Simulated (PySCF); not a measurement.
# 1,2-propanediol (C₃H₈O₂): NMR shifts, electronic excitations and K edges in gas and solvents

Aim: compute the NMR shifts, electronic excitations and K edges of 1,2-propanediol (C₃H₈O₂) (`C[C@H](O)CO`), and see what a dielectric continuum does where one was used.

Computed with PySCF 2.14.0, with density-fitted response routines of our own, on a single molecule, in the gas phase or a continuum. Atoms are numbered from 0 throughout.

**The experiment to reproduce.**

Muller, Mokrushina, Arlt, J. Chem. Eng. Data 57 (2012) 1231, supporting information reports: dipole moment (phase not stated) 3.63 D.

The results are compared with them further down.

**1. The molecule as given**

13 atoms, charge 0, multiplicity 1; geometry from: GFN2-xTB.

Bonds of the start (Å): C0–C1 1.53, C1–O2 1.42, C1–C3 1.54, C3–O4 1.40, C0–H5 1.09, C0–H6 1.09, C0–H7 1.09, C1–H8 1.10, O2–H9 0.96, C3–H10 1.10, C3–H11 1.09, O4–H12 0.97.

**2. Geometry optimisation at PBE0-D3(BJ)/def2-SVP**

Job settings and geometry (Å):

```
{"job": {"xc": "PBE0", "basis": "def2-SVP", "d3": "d3bj", "grid": 1, "kind": "geom"}, "charge": 0, "multiplicity": 1}
C     -1.174460     0.644992    -0.349945
C     -0.188498    -0.512598    -0.220216
O     -0.304788    -1.159817     1.037045
C      1.265439    -0.022294    -0.300277
O      1.572013     0.852900     0.749982
H     -2.195477     0.297823    -0.197553
H     -1.101213     1.086097    -1.339829
H     -0.943151     1.406491     0.391442
H     -0.359558    -1.241309    -1.028860
H     -1.227046    -1.392085     1.184949
H      1.930544    -0.897496    -0.278081
H      1.428380     0.526159    -1.229511
H      1.293427     0.411622     1.563126
```

What it wrote:

```text
step   0  E = -269.07438843  max force = 0.012658
step   1  E = -269.07484268  max force = 0.003845
step   2  E = -269.07520287  max force = 0.001533
step   3  E = -269.07530919  max force = 0.000687
step   4  E = -269.07539219  max force = 0.000891
step   5  E = -269.07546526  max force = 0.000955
step   6  E = -269.07549044  max force = 0.000461
step   7  E = -269.07549546  max force = 0.000152
optimisation converged
```

It took 18 s on 1 thread, shared host.

Along the way:

```tsv
step	energy from step 0 (eV)	largest force component (eV/Å)
0	0.0000	0.6509
1	-0.0124	0.1977
2	-0.0222	0.0788
3	-0.0251	0.0353
4	-0.0273	0.0458
5	-0.0293	0.0491
6	-0.0300	0.0237
7	-0.0301	0.0078
```

Distances of close pairs at the start and the end, largest changes first:

```tsv
bond	before (Å)	after (Å)	change (Å)
C0–H6	1.086	1.100	+0.014
C1–C3	1.536	1.522	-0.014
C0–H5	1.089	1.102	+0.013
C0–H7	1.088	1.100	+0.012
C3–H11	1.091	1.102	+0.010
C3–H10	1.099	1.109	+0.009
C0–C1	1.526	1.517	-0.009
C1–H8	1.102	1.109	+0.007
```

The next job starts from the end point, and lists it.

```tsv
at the end point	value
point group (found at 0.08 Å tolerance)	C1
rotational constants (GHz, main isotopes)	6.747, 4.267, 3.460
dipole moment (D)	2.48
```

**3. Shielding tensors: PBE0/pcSseg-1 in methanol**

Job settings and geometry (Å):

```
{"job": {"kind": "nmr", "xc": "PBE0", "basis": "pcSseg-1", "solvent": "methanol", "pop": true}, "charge": 0, "multiplicity": 1}
C     -0.875121     0.925303    -0.527309
C     -0.227599    -0.432963    -0.331573
O     -0.773422    -1.107501     0.787709
C      1.259977    -0.329101    -0.024767
O      1.475209     0.344405     1.180243
H     -1.967681     0.832680    -0.641922
H     -0.488199     1.420990    -1.430395
H     -0.659502     1.567512     0.338982
H     -0.353971    -1.041796    -1.250313
H     -1.731175    -1.021406     0.763611
H      1.683778    -1.353421    -0.005321
H      1.772444     0.225984    -0.826378
H      0.872716    -0.074200     1.810407
```

Method: GIAO PBE0/pcSseg-1 NMR shielding, non-relativistic, IEF-PCM methanol.

What it wrote:

```text
coarse grid: 10392 points
cycle   1  E = -269.0874710633  dE =  5.100e-01  |g| = 7.927e-01  |ddm| = 2.915e+00
cycle   2  E = -269.0018864520  dE =  8.558e-02  |g| = 1.068e+00  |ddm| = 1.246e+00
cycle   3  E = -269.1984709464  dE = -1.966e-01  |g| = 6.938e-02  |ddm| = 7.874e-01
cycle   4  E = -269.1993077047  dE = -8.368e-04  |g| = 2.839e-02  |ddm| = 6.202e-02
cycle   5  E = -269.1994986925  dE = -1.910e-04  |g| = 4.884e-03  |ddm| = 2.382e-02
cycle   6  E = -269.1995034570  dE = -4.764e-06  |g| = 1.205e-03  |ddm| = 3.925e-03
final grid: 99016 points
cycle   7  E = -269.2499265711  dE = -2.676e-05  |g| = 1.081e-02  |ddm| = 2.128e-02
cycle   8  E = -269.2499066962  dE =  1.987e-05  |g| = 1.510e-02  |ddm| = 1.602e-02
cycle   9  E = -269.2499489883  dE = -4.229e-05  |g| = 7.612e-04  |ddm| = 9.279e-03
cycle  10  E = -269.2499491052  dE = -1.169e-07  |g| = 1.545e-04  |ddm| = 6.479e-04
cycle  11  E = -269.2499491104  dE = -5.290e-09  |g| = 2.624e-05  |ddm| = 1.394e-04
cycle  12  E = -269.2499491105  dE = -9.879e-11  |g| = 1.455e-05  |ddm| = 2.955e-05
converged SCF energy = -269.2499491105

GIAO shielding tensors (ppm)
atom      isotropic    diamagn.    paramagn.     s11        s22        s33       span
  0 C      163.976     248.818     -84.842    139.162    165.521    187.244     48.082
  1 C      115.608     243.937    -128.328     99.680    103.363    143.781     44.102
  2 O      285.448     392.311    -106.864    220.742    310.280    325.321    104.579
  3 C      118.311     244.348    -126.037     99.679    110.663    144.590     44.912
  4 O      336.840     391.201     -54.361    295.806    335.095    379.619     83.814
  5 H       30.166      29.760       0.406     26.156     28.318     36.023      9.867
  6 H       30.232      29.584       0.648     25.923     27.493     37.279     11.357
  7 H       29.538      30.264      -0.726     25.478     29.683     33.454      7.976
  8 H       27.463      30.482      -3.019     23.631     26.296     32.462      8.832
  9 H       30.297      32.452      -2.156     21.315     26.954     42.621     21.306
 10 H       27.342      28.974      -1.633     22.555     26.354     33.116     10.561
 11 H       27.968      29.195      -1.227     24.603     26.647     32.654      8.051
 12 H       29.412      32.193      -2.781     18.157     28.992     41.087     22.930
```

Run time: 5.6 s. Hardware: 1 thread, shared host.

Shifts follow as δ = σ(reference) − σ, with reference shieldings (ppm) from runs at the same level and on the same kind of geometry: 1H TMS 31.24, 13C TMS 185.5, 17O H2O 343.0. The references are single molecules in the same continuum, so shifts against H2O, NH3, PH3, H3PO4 or CFCl3 are not on the usual liquid scales and can be off by tens of ppm. Atoms listed in one row are averaged.

```tsv
atoms	environment	σ (ppm)	δ (ppm)
C1	sp3 CH bonded to O	115.6	69.9
C3	sp3 CH2 bonded to O	118.3	67.2
C0	methyl carbon	164.0	21.5
H10	hydrogen on an sp3 CH2 bonded to O	27.34	3.90
H8	hydrogen on an sp3 CH bonded to O	27.46	3.78
H11	hydrogen on an sp3 CH2 bonded to O	27.97	3.27
H12	hydrogen on an alcohol oxygen	29.41	1.83
H5, H6, H7	hydrogen on a methyl carbon	29.98	1.26
H9	hydrogen on an alcohol oxygen	30.30	0.94
O2	alcohol oxygen	285.4	57.5
O4	alcohol oxygen	336.8	6.1
```

The run also stored atomic charges by several schemes (e):

```tsv
atoms	Mulliken	IAO	Hirshfeld	ESP fit
C0	-0.27	-0.44	-0.13	-0.42
C1	-0.06	0.08	0.04	0.38
O2	-0.48	-0.58	-0.23	-0.73
C3	0.08	-0.05	-0.01	0.12
O4	-0.49	-0.58	-0.25	-0.65
```

Mayer bond orders: C0–C1 1.03, C1–O2 0.93, C1–C3 1.00, C3–O4 0.95.

**4. Nuclear shieldings: PBE0/pcSseg-1 in tetrahydrofuran**

Settings changed since step 3:

```diff
@@ -1,2 +1,2 @@
-{"job": {"kind": "nmr", "xc": "PBE0", "basis": "pcSseg-1", "solvent": "methanol", "pop": true}, "charge": 0, "multiplicity": 1}
+{"job": {"kind": "nmr", "xc": "PBE0", "basis": "pcSseg-1", "solvent": "tetrahydrofuran", "pop": false}, "charge": 0, "multiplicity": 1}
 C     -0.875121     0.925303    -0.527309
```

Method: GIAO PBE0/pcSseg-1 NMR shielding, non-relativistic, IEF-PCM tetrahydrofuran.

What it wrote:

```text
coarse grid: 10392 points
cycle   1  E = -269.0846595013  dE =  5.128e-01  |g| = 7.952e-01  |ddm| = 2.915e+00
cycle   2  E = -268.9968327578  dE =  8.783e-02  |g| = 1.075e+00  |ddm| = 1.271e+00
cycle   3  E = -269.1966980009  dE = -1.999e-01  |g| = 7.037e-02  |ddm| = 8.052e-01
cycle   4  E = -269.1975596708  dE = -8.617e-04  |g| = 2.883e-02  |ddm| = 6.343e-02
cycle   5  E = -269.1977566921  dE = -1.970e-04  |g| = 5.011e-03  |ddm| = 2.434e-02
cycle   6  E = -269.1977617564  dE = -5.064e-06  |g| = 1.163e-03  |ddm| = 4.102e-03
final grid: 99016 points
cycle   7  E = -269.2481962945  dE = -2.670e-05  |g| = 1.083e-02  |ddm| = 2.130e-02
cycle   8  E = -269.2481760875  dE =  2.021e-05  |g| = 1.516e-02  |ddm| = 1.614e-02
cycle   9  E = -269.2482188071  dE = -4.272e-05  |g| = 7.690e-04  |ddm| = 9.382e-03
cycle  10  E = -269.2482189261  dE = -1.190e-07  |g| = 1.572e-04  |ddm| = 6.599e-04
cycle  11  E = -269.2482189316  dE = -5.443e-09  |g| = 2.664e-05  |ddm| = 1.412e-04
cycle  12  E = -269.2482189317  dE = -1.030e-10  |g| = 1.443e-05  |ddm| = 3.006e-05
converged SCF energy = -269.2482189317

GIAO shielding tensors (ppm)
atom      isotropic    diamagn.    paramagn.     s11        s22        s33       span
  0 C      163.726     248.774     -85.047    138.758    165.383    187.037     48.279
  1 C      115.604     244.026    -128.422     99.720    103.401    143.691     43.971
  2 O      283.958     392.080    -108.122    218.913    308.978    323.983    105.070
  3 C      118.325     244.204    -125.879     99.754    110.607    144.614     44.859
  4 O      335.920     390.918     -54.998    294.683    334.207    378.870     84.188
  5 H       30.243      29.825       0.417     26.259     28.408     36.062      9.803
  6 H       30.240      29.594       0.646     25.928     27.519     37.272     11.345
  7 H       29.474      30.196      -0.723     25.409     29.618     33.394      7.985
  8 H       27.499      30.530      -3.031     23.682     26.339     32.475      8.793
  9 H       30.463      32.532      -2.069     21.530     27.194     42.665     21.136
 10 H       27.336      28.942      -1.606     22.562     26.341     33.104     10.542
 11 H       27.994      29.197      -1.203     24.633     26.680     32.670      8.037
 12 H       29.479      32.188      -2.709     18.248     29.105     41.085     22.837
```

Wall time 4.7 s (1 thread, shared host).

This run: δ C1 69.7, C3 67.0, C0 21.6, O2 57.8, H10 3.91, H8 3.75 ppm.

**5. Ultraviolet spectrum: CAM-B3LYP/def2-SVPD**

Settings changed since step 4:

```diff
@@ -1,2 +1,2 @@
-{"job": {"kind": "nmr", "xc": "PBE0", "basis": "pcSseg-1", "solvent": "tetrahydrofuran", "pop": false}, "charge": 0, "multiplicity": 1}
+{"job": {"kind": "uv", "xc": "CAM-B3LYP", "basis": "def2-SVPD", "dynamic": true, "nstates": 6, "ntriplets": 0}, "charge": 0, "multiplicity": 1}
 C     -0.875121     0.925303    -0.527309
```

With the program's defaults for keys left out, this is: TDDFT CAM-B3LYP/def2-SVPD, vertical, gas phase, core orbitals frozen in the response.

What it wrote:

```text
coarse grid: 10392 points
cycle   1  E = -269.0987816539  dE =  5.760e-01  |g| = 7.898e-01  |ddm| = 4.504e+00
cycle   2  E = -269.0408190540  dE =  5.796e-02  |g| = 9.993e-01  |ddm| = 1.574e+00
cycle   3  E = -269.2184613431  dE = -1.776e-01  |g| = 5.545e-02  |ddm| = 8.069e-01
cycle   4  E = -269.2190300657  dE = -5.687e-04  |g| = 1.944e-02  |ddm| = 1.010e-01
cycle   5  E = -269.2191186731  dE = -8.861e-05  |g| = 5.985e-03  |ddm| = 3.467e-02
cycle   6  E = -269.2191272780  dE = -8.605e-06  |g| = 1.003e-03  |ddm| = 1.054e-02
final grid: 99016 points
cycle   7  E = -269.2790312162  dE = -3.367e-05  |g| = 3.152e-03  |ddm| = 6.125e-02
cycle   8  E = -269.2790315594  dE = -3.433e-07  |g| = 3.101e-03  |ddm| = 9.604e-03
cycle   9  E = -269.2790336500  dE = -2.091e-06  |g| = 3.860e-04  |ddm| = 3.401e-03
cycle  10  E = -269.2790336705  dE = -2.052e-08  |g| = 2.170e-04  |ddm| = 6.073e-04
cycle  11  E = -269.2790336803  dE = -9.837e-09  |g| = 1.777e-05  |ddm| = 2.563e-04
cycle  12  E = -269.2790336804  dE = -1.058e-10  |g| = 6.870e-06  |ddm| = 4.534e-05
converged SCF energy = -269.2790336804

Static polarisability (au): isotropic 48.368, principal 46.315 48.196 50.592

Singlet excitations
state   eV       nm        f      main configurations
  1   7.2348    171.4   0.00790   H-1->L 0.79, H->L 0.08
  2   7.3180    169.4   0.00392   H->L 0.65, H->L+3 0.19, H-1->L 0.09
  3   8.1084    152.9   0.03229   H->L+1 0.72
  4   8.4157    147.3   0.00554   H->L+3 0.54, H->L+1 0.14, H->L 0.13
  5   8.6036    144.1   0.07436   H-1->L+1 0.79
  6   8.7052    142.4   0.02838   H->L+2 0.60, H-2->L 0.11
```

Wall time 10 s (1 thread, shared host).

Frontier orbitals and where they lie:

```tsv
orbital	eV	atoms
HOMO−3	-11.59	O2 40 %, O4 15 %, C0 14 %
HOMO−2	-10.80	O4 36 %, C3 19 %, O2 11 %
HOMO−1	-9.83	O2 55 %, C1 16 %, H8 10 %
HOMO	-9.28	O4 59 %, C3 15 %, H10 8 %
LUMO	0.95	O2 25 %, H9 15 %, C0 14 %
LUMO+1	1.87	O2 17 %, H8 16 %, H11 13 %
LUMO+2	2.12	O2 18 %, C0 17 %, H7 13 %
```

With each of the 6 states as a Gaussian band of 0.4 eV half-width at 1/e, the curve within the window shown has maxima at 170 nm (ε 490), 145 nm (ε 4,600) L/(mol cm). Beyond the last state computed it falls off for lack of states. The curve at chosen wavelengths:

```
 nm  ε (L/mol/cm)
138          1788
140          2941
142          3973
144          4516
146          4447
148          3932
150          3245
152          2579
154          1999
156          1504
158          1094
160           783
162           583
163           524
165           471
167           472
169           488
171           489
173           461
175           404
177           329
179           250
181           178
183           119
185            75
187            45
```

Ground-state properties from the same run:

```tsv
property	computed	measured
dipole moment (D)	2.66	3.63
polarisability (Å³)	7.17	–
HOMO–LUMO gap (eV)	10.24	–
−ε(HOMO) (eV)	9.28	–
C6 with itself (au)	1111	–
```

Measured: unstated (gas or solution; conformer average); Muller, Mokrushina, Arlt, J. Chem. Eng. Data 57 (2012) 1231, supporting information.

[end of part 1 of 2]
